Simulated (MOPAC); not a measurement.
# C2H6O3S (dimethyl sulfite) at PM6-DH+

What is the adiabatic ionisation energy of C2H6O3S (dimethyl sulfite) at PM6-DH+? 

Program for the calculation: MOPAC 23.2.5.

1 further run of the same task is left out (set aside as unsound or not needed).

**The experiment to reproduce.**

CRC Handbook of Chemistry and Physics quotes, for the gas at 298.15 K: heat of formation -115.5 kcal/mol.

How close the calculation comes is told below.

**1. Starting point**

C2H6O3S has 12 atoms, charge 0, and is taken as a singlet. As SMILES, `COS(=O)OC`. All atoms were displaced at random from a relaxed shape. The run starts from this shape.

Bond lengths: C1–O2 1.395 Å, O2–S3 1.661 Å, S3–O4 1.438 Å, S3–O5 1.710 Å, O5–C6 1.391 Å, C1–H7 1.076 Å, C1–H8 1.104 Å, C1–H9 1.088 Å, C6–H10 1.082 Å, C6–H11 1.097 Å, C6–H12 1.103 Å. Some angles: C1–O2–S3 117.6°, O2–S3–O4 104.5°, O2–S3–O5 98.3°, O4–S3–O5 107.7°, S3–O5–C6 116.0°, O2–C1–H7 108.8°, O2–C1–H8 109.9°, O2–C1–H9 112.0°, O5–C6–H10 111.2°, O5–C6–H11 110.0°.

**2. A geometry optimisation at PM6-DH+**

Input file input.mop:

```
BONDS DISP CYCLES=300 MULLIK GNORM=0.02 PM6-DH+ AUX(PRECISION=9) THREADS=1
job C2H6O3S
COS(=O)OC
C     -1.106808    -1.593439     0.668752
O     -0.224618    -1.330187    -0.379515
S      1.240499    -0.646364     0.002375
O      1.882285    -0.438291    -1.267889
O      0.670487     0.869780     0.551049
C      0.449865     1.830480    -0.431081
H     -2.092375    -1.741287     0.263780
H     -1.163086    -0.719504     1.341532
H     -0.802126    -2.461784     1.248728
H      0.992361     1.594888    -1.336625
H     -0.621376     1.896046    -0.659078
H      0.791131     2.798366    -0.026155
```

Launch:

```bash
$ mopac input.mop
```

input.out:

```text
MOPAC v23.2.5
PM6-DH+ CALCULATION RESULTS

 *  PM6-DH+    - CORRECT DISPERSION AND HYDROGEN BOND TERMS USING PM6-DH+
 *  THREADS=1  - MULTI-THREADING NOT USED
 *  CYCLES=    - DO A MAXIMUM OF 300 STEPS
 *  GNORM      - EXIT WHEN GRADIENT NORM DROPS BELOW 0.020
 *  AUX        - OUTPUT AUXILIARY INFORMATION
 *  DISP       - PRINT DISPERSION AND HYDROGEN BOND ENERGIES
 *  BONDS      - FINAL BOND-ORDER MATRIX TO BE PRINTED
 *  MULLIK     - THE MULLIKEN ANALYSIS TO BE PERFORMED
BONDS DISP CYCLES=300 MULLIK GNORM=0.02 PM6-DH+ AUX(PRECISION=9) THREADS=1
 job C2H6O3S
 COS(=O)OC
   ATOM   CHEMICAL          X               Y               Z
  NUMBER   SYMBOL      (ANGSTROMS)     (ANGSTROMS)     (ANGSTROMS)

     1       C         -1.10680800  *  -1.59343900  *   0.66875200  *
     2       O         -0.22461800  *  -1.33018700  *  -0.37951500  *
     3       S          1.24049900  *  -0.64636400  *   0.00237500  *
     4       O          1.88228500  *  -0.43829100  *  -1.26788900  *
     5       O          0.67048700  *   0.86978000  *   0.55104900  *
     6       C          0.44986500  *   1.83048000  *  -0.43108100  *
     7       H         -2.09237500  *  -1.74128700  *   0.26378000  *
     8       H         -1.16308600  *  -0.71950400  *   1.34153200  *
     9       H         -0.80212600  *  -2.46178400  *   1.24872800  *
    10       H          0.99236100  *   1.59488800  *  -1.33662500  *
    11       H         -0.62137600  *   1.89604600  *  -0.65907800  *
    12       H          0.79113100  *   2.79836600  *  -0.02615500  *

          CARTESIAN COORDINATES

    NO.       ATOM           X           Y           Z

     1         C         -1.1068     -1.5934      0.6688
     2         O         -0.2246     -1.3302     -0.3795
     3         S          1.2405     -0.6464      0.0024
     4         O          1.8823     -0.4383     -1.2679
     5         O          0.6705      0.8698      0.5510
     6         C          0.4499      1.8305     -0.4311
     7         H         -2.0924     -1.7413      0.2638
     8         H         -1.1631     -0.7195      1.3415
     9         H         -0.8021     -2.4618      1.2487
    10         H          0.9924      1.5949     -1.3366
    11         H         -0.6214      1.8960     -0.6591
    12         H          0.7911      2.7984     -0.0262

 "Third-Generation Hydrogen-Bonding Corrections for Semiempirical QM Methods and Force Fields"

           Empirical Formula: C2 H6 O3 S  =    12 atoms

      MOLECULAR POINT GROUP   :   C1

      RHF CALCULATION, NO. OF DOUBLY OCCUPIED LEVELS = 19

          Geometry optimization using EF

          DIAGONAL MATRIX USED AS START HESSIAN

 CYCLE:     1 TIME:   0.004 TIME LEFT:  2.00D  GRAD.:    81.774 HEAT: -117.2902
 CYCLE:     2 TIME:   0.000 TIME LEFT:  2.00D  GRAD.:    66.841 HEAT: -118.7326
 CYCLE:     3 TIME:   0.004 TIME LEFT:  2.00D  GRAD.:    33.189 HEAT: -119.9762
 CYCLE:     4 TIME:   0.004 TIME LEFT:  2.00D  GRAD.:    27.570 HEAT: -120.1444
 CYCLE:     5 TIME:   0.000 TIME LEFT:  2.00D  GRAD.:    23.237 HEAT: -120.2456
 CYCLE:     6 TIME:   0.004 TIME LEFT:  2.00D  GRAD.:    21.156 HEAT: -120.3423
 CYCLE:     7 TIME:   0.000 TIME LEFT:  2.00D  GRAD.:    20.937 HEAT: -120.3529
 CYCLE:     8 TIME:   0.004 TIME LEFT:  2.00D  GRAD.:     7.688 HEAT: -120.5050
 CYCLE:     9 TIME:   0.004 TIME LEFT:  2.00D  GRAD.:     6.978 HEAT: -120.5299
 CYCLE:    10 TIME:   0.000 TIME LEFT:  2.00D  GRAD.:     4.459 HEAT: -120.5647
 CYCLE:    11 TIME:   0.004 TIME LEFT:  2.00D  GRAD.:     3.676 HEAT: -120.5945
 CYCLE:    12 TIME:   0.000 TIME LEFT:  2.00D  GRAD.:     3.932 HEAT: -120.6226
 CYCLE:    13 TIME:   0.000 TIME LEFT:  2.00D  GRAD.:     3.913 HEAT: -120.6469
 CYCLE:    14 TIME:   0.004 TIME LEFT:  2.00D  GRAD.:     3.358 HEAT: -120.6676
 CYCLE:    15 TIME:   0.000 TIME LEFT:  2.00D  GRAD.:     3.078 HEAT: -120.6920
 CYCLE:    16 TIME:   0.004 TIME LEFT:  2.00D  GRAD.:     3.664 HEAT: -120.7131
 CYCLE:    17 TIME:   0.000 TIME LEFT:  2.00D  GRAD.:     3.326 HEAT: -120.7210
 CYCLE:    18 TIME:   0.004 TIME LEFT:  2.00D  GRAD.:     2.181 HEAT: -120.7309
 CYCLE:    19 TIME:   0.000 TIME LEFT:  2.00D  GRAD.:     2.735 HEAT: -120.7534
 CYCLE:    20 TIME:   0.000 TIME LEFT:  2.00D  GRAD.:     3.829 HEAT: -120.7737
 CYCLE:    21 TIME:   0.004 TIME LEFT:  2.00D  GRAD.:     5.798 HEAT: -120.8209
 CYCLE:    22 TIME:   0.000 TIME LEFT:  2.00D  GRAD.:     5.352 HEAT: -120.8625
 CYCLE:    23 TIME:   0.004 TIME LEFT:  2.00D  GRAD.:     5.454 HEAT: -120.9694
 CYCLE:    24 TIME:   0.000 TIME LEFT:  2.00D  GRAD.:     5.739 HEAT: -121.0094
 CYCLE:    25 TIME:   0.004 TIME LEFT:  2.00D  GRAD.:     5.271 HEAT: -121.0652
 CYCLE:    26 TIME:   0.000 TIME LEFT:  2.00D  GRAD.:     5.342 HEAT: -121.1270
 CYCLE:    27 TIME:   0.000 TIME LEFT:  2.00D  GRAD.:     4.446 HEAT: -121.1728
 CYCLE:    28 TIME:   0.004 TIME LEFT:  2.00D  GRAD.:     2.334 HEAT: -121.1903
 CYCLE:    29 TIME:   0.000 TIME LEFT:  2.00D  GRAD.:     1.361 HEAT: -121.1965
 CYCLE:    30 TIME:   0.004 TIME LEFT:  2.00D  GRAD.:     1.220 HEAT: -121.1989
 CYCLE:    31 TIME:   0.000 TIME LEFT:  2.00D  GRAD.:     1.266 HEAT: -121.2036
 CYCLE:    32 TIME:   0.004 TIME LEFT:  2.00D  GRAD.:     1.315 HEAT: -121.2073
 CYCLE:    33 TIME:   0.000 TIME LEFT:  2.00D  GRAD.:     1.450 HEAT: -121.2120
 CYCLE:    34 TIME:   0.004 TIME LEFT:  2.00D  GRAD.:     1.748 HEAT: -121.2172
 CYCLE:    35 TIME:   0.000 TIME LEFT:  2.00D  GRAD.:     1.893 HEAT: -121.2249
 CYCLE:    36 TIME:   0.004 TIME LEFT:  2.00D  GRAD.:     2.520 HEAT: -121.2347
 CYCLE:    37 TIME:   0.000 TIME LEFT:  2.00D  GRAD.:     3.994 HEAT: -121.2513
 CYCLE:    38 TIME:   0.004 TIME LEFT:  2.00D  GRAD.:     3.657 HEAT: -121.2685
 CYCLE:    39 TIME:   0.000 TIME LEFT:  2.00D  GRAD.:     2.997 HEAT: -121.2953
 CYCLE:    40 TIME:   0.004 TIME LEFT:  2.00D  GRAD.:     3.329 HEAT: -121.3138
 CYCLE:    41 TIME:   0.000 TIME LEFT:  2.00D  GRAD.:     1.658 HEAT: -121.3218
 CYCLE:    42 TIME:   0.004 TIME LEFT:  2.00D  GRAD.:     0.921 HEAT: -121.3252
 CYCLE:    43 TIME:   0.000 TIME LEFT:  2.00D  GRAD.:     0.786 HEAT: -121.3279
 CYCLE:    44 TIME:   0.004 TIME LEFT:  2.00D  GRAD.:     0.558 HEAT: -121.3303
 CYCLE:    45 TIME:   0.000 TIME LEFT:  2.00D  GRAD.:     0.419 HEAT: -121.3312
 CYCLE:    46 TIME:   0.004 TIME LEFT:  2.00D  GRAD.:     0.489 HEAT: -121.3318
 CYCLE:    47 TIME:   0.000 TIME LEFT:  2.00D  GRAD.:     0.511 HEAT: -121.3322
 CYCLE:    48 TIME:   0.000 TIME LEFT:  2.00D  GRAD.:     0.562 HEAT: -121.3330
 CYCLE:    49 TIME:   0.004 TIME LEFT:  2.00D  GRAD.:     0.585 HEAT: -121.3334
 CYCLE:    50 TIME:   0.000 TIME LEFT:  2.00D  GRAD.:     0.829 HEAT: -121.3344
 CYCLE:    51 TIME:   0.004 TIME LEFT:  2.00D  GRAD.:     0.992 HEAT: -121.3351
 CYCLE:    52 TIME:   0.000 TIME LEFT:  2.00D  GRAD.:     1.523 HEAT: -121.3375
 CYCLE:    53 TIME:   0.004 TIME LEFT:  2.00D  GRAD.:     1.451 HEAT: -121.3400
 CYCLE:    54 TIME:   0.000 TIME LEFT:  2.00D  GRAD.:     2.946 HEAT: -121.3470
 CYCLE:    55 TIME:   0.004 TIME LEFT:  2.00D  GRAD.:     1.644 HEAT: -121.3515
 CYCLE:    56 TIME:   0.000 TIME LEFT:  2.00D  GRAD.:     0.928 HEAT: -121.3551
 CYCLE:    57 TIME:   0.004 TIME LEFT:  2.00D  GRAD.:     1.382 HEAT: -121.3575
 CYCLE:    58 TIME:   0.000 TIME LEFT:  2.00D  GRAD.:     0.954 HEAT: -121.3591
 CYCLE:    59 TIME:   0.004 TIME LEFT:  2.00D  GRAD.:     1.025 HEAT: -121.3625
 CYCLE:    60 TIME:   0.000 TIME LEFT:  2.00D  GRAD.:     0.919 HEAT: -121.3638
 CYCLE:    61 TIME:   0.000 TIME LEFT:  2.00D  GRAD.:     2.948 HEAT: -121.3607
 CYCLE:    62 TIME:   0.004 TIME LEFT:  2.00D  GRAD.:     2.317 HEAT: -121.3654
 CYCLE:    63 TIME:   0.000 TIME LEFT:  2.00D  GRAD.:     0.800 HEAT: -121.3688
 CYCLE:    64 TIME:   0.004 TIME LEFT:  2.00D  GRAD.:     0.583 HEAT: -121.3703
 CYCLE:    65 TIME:   0.000 TIME LEFT:  2.00D  GRAD.:     0.459 HEAT: -121.3713
 CYCLE:    66 TIME:   0.004 TIME LEFT:  2.00D  GRAD.:     0.358 HEAT: -121.3719
 CYCLE:    67 TIME:   0.000 TIME LEFT:  2.00D  GRAD.:     0.367 HEAT: -121.3723
 CYCLE:    68 TIME:   0.000 TIME LEFT:  2.00D  GRAD.:     0.315 HEAT: -121.3724
 CYCLE:    69 TIME:   0.004 TIME LEFT:  2.00D  GRAD.:     0.254 HEAT: -121.3726
 CYCLE:    70 TIME:   0.000 TIME LEFT:  2.00D  GRAD.:     0.280 HEAT: -121.3726
 CYCLE:    71 TIME:   0.004 TIME LEFT:  2.00D  GRAD.:     0.143 HEAT: -121.3728
 CYCLE:    72 TIME:   0.000 TIME LEFT:  2.00D  GRAD.:     0.084 HEAT: -121.3728
 CYCLE:    73 TIME:   0.004 TIME LEFT:  2.00D  GRAD.:     0.077 HEAT: -121.3728
 CYCLE:    74 TIME:   0.000 TIME LEFT:  2.00D  GRAD.:     0.068 HEAT: -121.3728
 CYCLE:    75 TIME:   0.000 TIME LEFT:  2.00D  GRAD.:     0.052 HEAT: -121.3728
 CYCLE:    76 TIME:   0.004 TIME LEFT:  2.00D  GRAD.:     0.077 HEAT: -121.3729
 CYCLE:    77 TIME:   0.000 TIME LEFT:  2.00D  GRAD.:     0.056 HEAT: -121.3729
 CYCLE:    78 TIME:   0.004 TIME LEFT:  2.00D  GRAD.:     0.174 HEAT: -121.3727
 CYCLE:    79 TIME:   0.000 TIME LEFT:  2.00D  GRAD.:     0.054 HEAT: -121.3729
 CYCLE:    80 TIME:   0.004 TIME LEFT:  2.00D  GRAD.:     0.053 HEAT: -121.3729
 CYCLE:    81 TIME:   0.000 TIME LEFT:  2.00D  GRAD.:     0.055 HEAT: -121.3729
 CYCLE:    82 TIME:   0.004 TIME LEFT:  2.00D  GRAD.:     0.111 HEAT: -121.3729
 CYCLE:    83 TIME:   0.000 TIME LEFT:  2.00D  GRAD.:     0.101 HEAT: -121.3729
 CYCLE:    84 TIME:   0.004 TIME LEFT:  2.00D  GRAD.:     0.981 HEAT: -121.3685
 CYCLE:    85 TIME:   0.000 TIME LEFT:  2.00D  GRAD.:     0.174 HEAT: -121.3730
 CYCLE:    86 TIME:   0.004 TIME LEFT:  2.00D  GRAD.:     0.126 HEAT: -121.3730
 CYCLE:    87 TIME:   0.000 TIME LEFT:  2.00D  GRAD.:     0.138 HEAT: -121.3729
 CYCLE:    88 TIME:   0.004 TIME LEFT:  2.00D  GRAD.:     0.061 HEAT: -121.3729
 CYCLE:    89 TIME:   0.000 TIME LEFT:  2.00D  GRAD.:     0.039 HEAT: -121.3729
 CYCLE:    90 TIME:   0.004 TIME LEFT:  2.00D  GRAD.:     0.032 HEAT: -121.3729
 CYCLE:    91 TIME:   0.000 TIME LEFT:  2.00D  GRAD.:     0.022 HEAT: -121.3729
 CYCLE:    92 TIME:   0.000 TIME LEFT:  2.00D  GRAD.:     0.034 HEAT: -121.3729
 CYCLE:    93 TIME:   0.004 TIME LEFT:  2.00D  GRAD.:     0.024 HEAT: -121.3729
 CYCLE:    94 TIME:   0.000 TIME LEFT:  2.00D  GRAD.:     0.024 HEAT: -121.3729
 CYCLE:    95 TIME:   0.004 TIME LEFT:  2.00D  GRAD.:     0.022 HEAT: -121.3729
 CYCLE:    96 TIME:   0.000 TIME LEFT:  2.00D  GRAD.:     0.022 HEAT: -121.3729

 HEAT OF FORMATION IS ESSENTIALLY STATIONARY

 -------------------------------------------------------------------------------
 BONDS DISP CYCLES=300 MULLIK GNORM=0.02 PM6-DH+ AUX(PRECISION=9) THREADS=1
 job C2H6O3S
 COS(=O)OC

     GEOMETRY OPTIMISED USING EIGENVECTOR FOLLOWING (EF).
     SCF FIELD WAS ACHIEVED

                              PM6-DH+ CALCULATION

          FINAL HEAT OF FORMATION =       -121.37292 KCAL/MOL =    -507.82430 KJ/MOL

          TOTAL ENERGY            =     -31713.92178 KCAL/MOL = ELECTRONIC ENERGY + CORE-CORE REPULSION
          ENERGY OF ATOMS         =      31593.27912 KCAL/MOL
                              SUM =       -120.64267 KCAL/MOL
          DISPERSION ENERGY       =         -0.73026 KCAL/MOL
                              SUM =       -121.37292 KCAL/MOL = FINAL HEAT OF FORMATION

          TOTAL ENERGY            =      -1375.24581 EV
          ELECTRONIC ENERGY       =      -4841.14815 EV
          CORE-CORE REPULSION     =       3465.90234 EV
          COSMO AREA              =        129.55 SQUARE ANGSTROMS
          COSMO VOLUME            =        119.98 CUBIC ANGSTROMS

          GRADIENT NORM           =          0.02225          =       0.00642 PER ATOM
          IONIZATION POTENTIAL    =          9.387770 EV
          HOMO LUMO ENERGIES (EV) =         -9.388  0.135
          NO. OF FILLED LEVELS    =         19
          MOLECULAR WEIGHT        =        110.1276         POINT GROUP:  C1

          MOLECULAR DIMENSIONS (Angstroms)

            Atom       Atom       Distance
            H    10    H     9     5.15936
            O     4    H    12     3.84582
            O     5    H     7     2.59783

          SCF CALCULATIONS        =        103

          WALL-CLOCK TIME         =      0.184 SECONDS
          COMPUTATION TIME        =      0.179 SECONDS

   ATOM   CHEMICAL          X               Y               Z
  NUMBER   SYMBOL      (ANGSTROMS)     (ANGSTROMS)     (ANGSTROMS)

     1       C         -1.13022451  *  -1.35396884  *   0.68061741  *
     2       O         -0.21489273  *  -1.32146801  *  -0.41459342  *
     3       S          1.33392392  *  -0.69939780  *  -0.02583308  *
     4       O          1.94532044  *  -0.54177566  *  -1.33336373  *
     5       O          0.83047842  *   0.78965119  *   0.55619003  *
     6       C          0.28093157  *   1.74337839  *  -0.36075140  *
     7       H         -2.08807507  *  -1.61237783  *   0.20485872  *
     8       H         -1.20671634  *  -0.37511954  *   1.17058955  *
     9       H         -0.84287525  *  -2.13483753  *   1.39259124  *
    10       H          0.99636296  *   1.95004753  *  -1.16668156  *
    11       H         -0.66598618  *   1.37106375  *  -0.76782236  *
    12       H          0.12158183  *   2.63788441  *   0.25413677  *

                             CARTESIAN COORDINATES

   1    C       -1.130224512    -1.353968842     0.680617412
   2    O       -0.214892732    -1.321468010    -0.414593421
   3    S        1.333923918    -0.699397796    -0.025833082
   4    O        1.945320439    -0.541775660    -1.333363733
   5    O        0.830478417     0.789651193     0.556190026
   6    C        0.280931570     1.743378387    -0.360751404
   7    H       -2.088075070    -1.612377833     0.204858723
   8    H       -1.206716341    -0.375119537     1.170589553
   9    H       -0.842875251    -2.134837529     1.392591239
  10    H        0.996362964     1.950047529    -1.166681561
  11    H       -0.665986178     1.371063750    -0.767822365
  12    H        0.121581828     2.637884409     0.254136769

           Empirical Formula: C2 H6 O3 S  =    12 atoms

      MOLECULAR POINT GROUP   :   C1

                  EIGENVALUES
 -31.80943 -29.36107 -28.81584 -25.12021 -24.51832 -21.59034 -17.98543 -16.68355
 -15.97600 -15.61658 -15.25511 -15.08000 -13.33068 -13.21669 -12.65141 -11.57579
 -11.02618 -10.90577  -9.38777   0.13465   0.27258   0.81980   3.00402   3.19305
   5.09317   5.16828   5.26647   5.36586   5.49794   5.63423   5.74106   5.85117
   6.01593   6.31615   7.12818

              NET ATOMIC CHARGES AND DIPOLE CONTRIBUTIONS

  ATOM NO.   TYPE          CHARGE      No. of ELECS.   s-Pop       p-Pop       d-Pop
    1          C          -0.182044        4.1820     1.09383     3.08821
    2          O          -0.591760        6.5918     1.87428     4.71748
    3          S           1.335125        4.6649     1.84772     2.44449     0.37267
    4          O          -0.650831        6.6508     1.88080     4.77003
    5          O          -0.591676        6.5917     1.86316     4.72852
    6          C          -0.182390        4.1824     1.09825     3.08414
    7          H           0.158916        0.8411     0.84108
    8          H           0.140503        0.8595     0.85950
    9          H           0.125506        0.8745     0.87449
   10          H           0.146835        0.8532     0.85317
   11          H           0.139246        0.8608     0.86075
   12          H           0.152572        0.8474     0.84743
 DIPOLE           X         Y         Z       TOTAL
 POINT-CHG.    -1.104    -0.168     3.957     4.112
 HYBRID        -0.498     0.383    -0.681     0.926
 SUM           -1.602     0.215     3.276     3.653

          ATOMIC ORBITAL ELECTRON POPULATIONS

     Atom    s        px        py        pz      x^2-y^2     xz        z^2       yz        xy
    1  C   1.09383   0.99113   1.13762   0.95946
    2  O   1.87428   1.40645   1.84452   1.46650
    3  S   1.84772   0.78541   0.79341   0.86567   0.06223   0.08622   0.07897   0.07921   0.06605
    4  O   1.88080   1.61529   1.70416   1.45059
    5  O   1.86316   1.80248   1.41081   1.51522
    6  C   1.09825   1.09415   0.96996   1.02003
    7  H   0.84108
    8  H   0.85950
    9  H   0.87449
   10  H   0.85317
   11  H   0.86075
   12  H   0.84743

          BONDING CONTRIBUTION OF EACH M.O.

  1.0471  1.2026  1.1143  1.4949  1.4758  0.7431  1.7280  1.1103  1.3885  1.4682
  1.4753  1.5830  1.4158  1.3409  1.0277  1.0865  0.7303  0.6739  0.7654 -1.9637
 -2.0809 -1.4136 -1.8083 -1.6775 -1.9047 -1.9452 -1.7544 -1.9502 -0.4641 -1.8893
 -1.0677 -1.3534 -0.3573 -0.4784 -0.7628

            (VALENCIES)   BOND ORDERS

     1  C     (3.872)     9  H 0.972     8  H 0.968     7  H 0.960     2  O 0.939     3  S 0.017     4  O 0.013

     2  O     (1.918)     1  C 0.939     3  S 0.812     4  O 0.094     5  O 0.048     9  H 0.011

     3  S     (3.465)     4  O 1.706     5  O 0.869     2  O 0.812     6  C 0.032     1  C 0.017    12  H 0.013
                          7  H 0.012

     4  O     (1.928)     3  S 1.706     5  O 0.100     2  O 0.094     1  C 0.013     6  C 0.011

     5  O     (1.951)     6  C 0.914     3  S 0.869     4  O 0.100     2  O 0.048

     6  C     (3.863)    11  H 0.970    10  H 0.968    12  H 0.963     5  O 0.914     3  S 0.032     4  O 0.011

     7  H     (0.975)     1  C 0.960     3  S 0.012

     8  H     (0.980)     1  C 0.968

     9  H     (0.984)     1  C 0.972     2  O 0.011

    10  H     (0.978)     6  C 0.968

    11  H     (0.981)     6  C 0.970

    12  H     (0.977)     6  C 0.963     3  S 0.013

           MULLIKEN POPULATION ANALYSIS

        MULLIKEN POPULATIONS AND CHARGES

      NO.  ATOM   POPULATION      CHARGE
        1    C     4.295593     -0.295593
        2    O     6.621237     -0.621237
        3    S     4.610703      1.389297
        4    O     6.680103     -0.680103
        5    O     6.625660     -0.625660
        6    C     4.296100     -0.296100
        7    H     0.795033      0.204967
        8    H     0.815506      0.184494
        9    H     0.833266      0.166734
       10    H     0.807436      0.192564
       11    H     0.816735      0.183265
       12    H     0.802629      0.197371

 *                    *
 * JOB ENDED NORMALLY *
 *                    *

 TOTAL JOB TIME:             0.18 SECONDS

 == MOPAC DONE ==
```

It took 0.2 s on 1 thread of Intel Xeon 6975P-C (Granite Rapids), shared host.

Steps, from the record of the run:

| step | energy from the first frame kept (eV) | largest force (eV/Å) |
| --- | --- | --- |
| 0 | 0.0000 | 1.6216 |
| 4 | -0.1282 | 0.6481 |
| 8 | -0.1405 | 0.1414 |
| 12 | -0.1456 | 0.0964 |
| 16 | -0.1488 | 0.0854 |
| 20 | -0.1531 | 0.1163 |
| 24 | -0.1637 | 0.1131 |
| 28 | -0.1694 | 0.0263 |
| 32 | -0.1701 | 0.0323 |
| 36 | -0.1718 | 0.0790 |
| 40 | -0.1748 | 0.0304 |
| 44 | -0.1752 | 0.0111 |
| 48 | -0.1753 | 0.0143 |
| 52 | -0.1756 | 0.0354 |
| 56 | -0.1764 | 0.0317 |
| 60 | -0.1765 | 0.0798 |
| 64 | -0.1770 | 0.0111 |
| 68 | -0.1770 | 0.0073 |
| 72 | -0.1770 | 0.0017 |
| 76 | -0.1770 | 0.0012 |
| 80 | -0.1770 | 0.0012 |
| 84 | -0.1770 | 0.0038 |
| 88 | -0.1770 | 0.0006 |
| 92 | -0.1770 | 0.0005 |
| 95 | -0.1770 | 0.0005 |

After the run. Bond lengths: C1–O2 1.428 Å, O2–S3 1.714 Å, S3–O4 1.452 Å, S3–O5 1.676 Å, O5–C6 1.433 Å, C1–H7 1.100 Å, C1–H8 1.097 Å, C1–H9 1.095 Å, C6–H10 1.097 Å, C6–H11 1.096 Å, C6–H12 1.097 Å. Some angles: C1–O2–S3 114.4°, O2–S3–O4 102.5°, O2–S3–O5 97.5°, O4–S3–O5 110.0°, S3–O5–C6 119.0°, O2–C1–H7 103.4°, O2–C1–H8 111.5°, O2–C1–H9 110.3°, O5–C6–H10 110.2°, O5–C6–H11 110.1°.

(Continued in part 2 of 2.)
